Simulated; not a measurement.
# SiH₃O (doublet): one geometry, many settings at distance O1–H3 along a hydrogen transfer = 1.323 Å

Aim: run SiH₃O (doublet) at one geometry under a spread of methods and options, and see what each costs and gives.

The runs use an electronic-structure code, Gaussian basis; the settings change from run to run.

8 further runs of the same task are left out: 1 for a mislabelled method, 5 that didn't finish, 2 set aside as unsound or not needed.

**1. The geometry**

The geometry derives from fragments relaxed apart (PBE0/def2-TZVP) and kept rigid, so it is no stationary point. A hydrogen atom is moved between rigid fragments.

5 atoms, charge 0, spin multiplicity 2.

Atoms are counted from 1 here; the program's logs count them from 0.

Bond lengths: O1–H2 0.960 Å, H3–Si4 1.440 Å, Si4–H5 1.532 Å. Angles: H3–Si4–H5 105.0°.

**2. CCSD(T) on ROHF/STO-3G**

The input, in.yaml:

```yaml
crystal:
  periodic: [false, false, false]
  atoms:
    - {symbol: O, position_ang: [-1.737831, 0.011831, 0.000000]}
    - {symbol: H, position_ang: [-1.987140, 0.938406, 0.000000]}
    - {symbol: H, position_ang: [-0.414831, 0.011831, 0.000000]}
    - {symbol: Si, position_ang: [1.025169, 0.011831, 0.000000]}
    - {symbol: H, position_ang: [1.421604, -1.467683, 0.000000]}
basis:
  gaussian: {orbitals: STO-3G}
magnetization: {spin_polarized: false, initial_magnetization: 1}
correlation: {method: ccsd_t, electrons: outside_noble_gas}
scf: {lower_state_search: light}
```

Launch:

```sh
$ dft run in.yaml --threads 1 --pin off --events-out ev --progress --plain --max-ram 2393MiB
```

The program printed (excerpt; [...] marks lines left out):

```text
Functional definition: HF
  name "HF"
  cite "Fock, Z. Phys. 61, 126 (1930) doi:10.1007/BF01340294"
  parent pbe
[...]
200 factors; integrals over basis functions are off by at most 3.4e-5 eV
[...]
mean field -9822.61930623 eV, -360.9746014934 hartree, gradient 1.6e-6 eV, S^2 0.750000; 6 other end points of the search recorded, 0 dependent functions left out
[...]
determinant -9822.61930623 eV, -360.9746014934 hartree, with singles and doubles -9825.11058397 eV, -361.0661542619 hartree
determinant -9821.47265266 eV, -360.9324627520 hartree, with singles and doubles -9823.61576549 eV, -361.0112206958 hartree
determinant -9820.82738609 eV, -360.9087496429 hartree, with singles and doubles -9824.62591920 eV, -361.0483431599 hartree
determinant -9822.61930623 eV, -360.9746014934 hartree, with singles and doubles -9825.11379494 eV, -361.0662722626 hartree
determinant -9820.82738609 eV, -360.9087496429 hartree, with singles and doubles -9824.63564600 eV, -361.0487006134 hartree
6 core orbitals not correlated: weight in the atoms' cores, before any rotation towards them, 1.000 or more for the frozen orbitals, at most 0.000 for the correlated occupied ones
reference -9822.61930623 eV, -360.9746014934 hartree; 7, 6 occupied and 4, 5 virtual orbitals, 200 factors
second order -1.53496301 eV of doubles, -0.07040535 eV of singles
cycle   1  -2.49448685 eV  change    1.9e-6 eV  update   4.9e-6
perturbative correction -0.01367079 eV, -0.0005023921 hartree
Total energy: -9825.12746387 eV, -361.0667745865 hartree
```

It took 1 s on 1 thread of Arm Neoverse N1, shared host.

From the report: correlation -2.5082 eV; T1 0.029; largest double amplitude 0.10.

**3. CASSCF(1,2)/cc-pVDZ**

in.yaml, as its differences from that of step 2:

```diff
@@ -9,5 +9,4 @@
 basis:
-  gaussian: {orbitals: STO-3G}
+  gaussian: {orbitals: cc-pVDZ}
 magnetization: {spin_polarized: false, initial_magnetization: 1}
-correlation: {method: ccsd_t, electrons: outside_noble_gas}
-scf: {lower_state_search: light}
+correlation: {active_space: {window: {electrons: 1, orbitals: 2}}}
```

The command is unchanged.

The program printed:

```text
Functional definition: HF
  name "HF"
  cite "Fock, Z. Phys. 61, 126 (1930) doi:10.1007/BF01340294"
  parent pbe
  exchange = exact_x
  correlation = 0
445 factors; integrals over basis functions are off by at most 1.4e-3 eV
mean field evaluation 1: about -9937.1629 eV, gradient 4.0e1 eV
mean field evaluation 2: about -9937.1862 eV, gradient 4.0e1 eV
mean field evaluation 4: about -9941.3958 eV, gradient 3.9e0 eV
mean field evaluation 8: about -9941.8969 eV, gradient 1.5e0 eV
mean field evaluation 16: about -9941.9452 eV, gradient 5.5e-4 eV
mean field evaluation 32: about -9932.1136 eV, gradient 3.4e1 eV
mean field evaluation 64: about -9940.8505 eV, gradient 8.2e-1 eV
mean field evaluation 96: about -9937.2178 eV, gradient 3.7e-1 eV
mean field evaluation 128: about -9940.8094 eV, gradient 3.9e-2 eV
mean field -9941.94521073 eV, -365.3597476018 hartree, gradient 5.4e-6 eV, S^2 0.750000; 12 other end points of the search recorded, 0 dependent functions left out
reference -9941.94521073 eV, -365.3597476018 hartree; 13, 12 occupied and 34, 35 virtual orbitals, 445 factors
state -9941.94521073 eV, -365.3597476018 hartree
Total energy: -9941.94521073 eV, -365.3597476018 hartree
```

It took 4.2 s on 1 thread of Arm Neoverse N1, shared host.

From the report: 2 determinants; active occupations 1.00, 0.00. With so small a space the active step adds no correlation: the energy is the mean field's.

**4. HF/cc-pVDZ**

in.yaml, as its differences from that of step 3:

```diff
@@ -11,2 +11,3 @@
 magnetization: {spin_polarized: false, initial_magnetization: 1}
-correlation: {active_space: {window: {electrons: 1, orbitals: 2}}}
+hamiltonian: {xc: hf}
+output: {orbitals: {seedname: orbitals}}
```

Launched as before.

The program printed:

```text
Functional definition: HF
  name "HF"
  cite "Fock, Z. Phys. 61, 126 (1930) doi:10.1007/BF01340294"
  parent pbe
  exchange = exact_x
  correlation = 0
445 factors; integrals over basis functions are off by at most 1.4e-3 eV
mean field evaluation 1: about -9937.1629 eV, gradient 4.0e1 eV
mean field evaluation 2: about -9937.1862 eV, gradient 4.0e1 eV
mean field evaluation 4: about -9941.3958 eV, gradient 3.9e0 eV
mean field evaluation 8: about -9941.8969 eV, gradient 1.5e0 eV
mean field evaluation 16: about -9941.9452 eV, gradient 5.5e-4 eV
mean field evaluation 32: about -9941.8972 eV, gradient 7.0e-1 eV
mean field evaluation 64: about -9938.4144 eV, gradient 5.8e0 eV
mean field evaluation 96: about -9940.7556 eV, gradient 2.1e0 eV
mean field -9941.94521073 eV, -365.3597476018 hartree, gradient 1.8e-5 eV, S^2 0.750000; 0 other end points of the search recorded, 0 dependent functions left out
reference -9941.94521073 eV, -365.3597476018 hartree; 13, 12 occupied and 34, 35 virtual orbitals, 445 factors
Total energy: -9941.94521073 eV, -365.3597476018 hartree
```

Run time: 0.94 s. Hardware: 1 thread of Arm Neoverse N1, shared host.

**5. BCCD(T) on UHF/6-31G***

in.yaml, as its differences from that of step 4:

```diff
@@ -9,5 +9,4 @@
 basis:
-  gaussian: {orbitals: cc-pVDZ}
-magnetization: {spin_polarized: false, initial_magnetization: 1}
-hamiltonian: {xc: hf}
-output: {orbitals: {seedname: orbitals}}
+  gaussian: {orbitals: "6-31G*"}
+magnetization: {spin_polarized: true, initial_magnetization: 1}
+correlation: {method: bccd_t, electrons: outside_noble_gas}
```

Launched as before.

The program printed (excerpt; [...] marks lines left out):

```text
Functional definition: HF
  name "HF"
  cite "Fock, Z. Phys. 61, 126 (1930) doi:10.1007/BF01340294"
  parent pbe
[...]
386 factors; integrals over basis functions are off by at most 9.9e-4 eV
[...]
mean field -9941.51850845 eV, -365.3440665822 hartree, gradient 2.9e-6 eV, S^2 1.210027; 26 other end points of the search recorded, 0 dependent functions left out
determinant -9941.51850845 eV, -365.3440665822 hartree, with singles and doubles -9948.70470595 eV, -365.6081544695 hartree
determinant -9941.31750908 eV, -365.3366799917 hartree, with singles and doubles -9948.28987303 eV, -365.5929096409 hartree
determinant -9940.79302810 eV, -365.3174056711 hartree, with singles and doubles -9948.10189323 eV, -365.5860015107 hartree
determinant -9940.23214960 eV, -365.2967937666 hartree, with singles and doubles -9946.67757901 eV, -365.5336589285 hartree
[...]
determinant -9941.31750908 eV, -365.3366799917 hartree, with singles and doubles -9948.34392491 eV, -365.5948960109 hartree
determinant -9940.22025643 eV, -365.2963567007 hartree, with singles and doubles -9948.76807592 eV, -365.6104832729 hartree
determinant -9940.01975713 eV, -365.2889884872 hartree, with singles and doubles -9948.34665562 eV, -365.5949963624 hartree
6 core orbitals not correlated: weight in the atoms' cores, before any rotation towards them, 1.000 or more for the frozen orbitals, at most 0.000 for the correlated occupied ones
reference -9941.51850845 eV, -365.3440665822 hartree; 7, 6 occupied and 27, 28 virtual orbitals, 386 factors
second order -6.09580315 eV of doubles, -0.00000000 eV of singles
cycle   1  -7.34344521 eV  change   -6.0e-2 eV  update   5.5e-2
[...]
cycle  22  -7.27892577 eV  change   -2.0e-6 eV  update   1.5e-5
perturbative correction -0.18223939 eV, -0.0066971740 hartree
Total energy: -9948.97967360 eV, -365.6182593443 hartree
```

Run time: 22 s. Hardware: 1 thread of Arm Neoverse N1, shared host.

From the report: ⟨S²⟩ of the determinant 1.210 (pure doublet: 0.75); correlation -7.4612 eV; largest double amplitude 0.08.

**6. The runs in one table**

Where basis and cores are those of an earlier UCCSDT(Q)/cc-pVDZ run (-9950.8874 eV), and the state is the same kind, the miss against it is given.

```tsv
level	correlated	functions	energy (eV)	from UCCSDT(Q) (meV)	time
CCSD(T) on ROHF/STO-3G	outside noble gas	17	-9825.1275		1 s
CASSCF(1,2)/cc-pVDZ		47	-9941.9452	8942.1	4.2 s
HF/cc-pVDZ		47	-9941.9452	8942.1	0.94 s
BCCD(T) on UHF/6-31G*	outside noble gas	40	-9948.9797		22 s
```

**7. Summary of results**

| quantity | value |
| --- | --- |
| runs | 4 |
| quickest | HF/cc-pVDZ, 0.94 s |
| slowest | BCCD(T) on UHF/6-31G*, 22 s |

Total energies in different bases, with other cores or another treatment of relativity can't be set against each other. BCCD(T) on UHF/6-31G* took 23 times as long as HF/cc-pVDZ; the jobs differ in more than the method. Hartree-Fock, CASSCF and CASCI lack dynamic correlation by design.
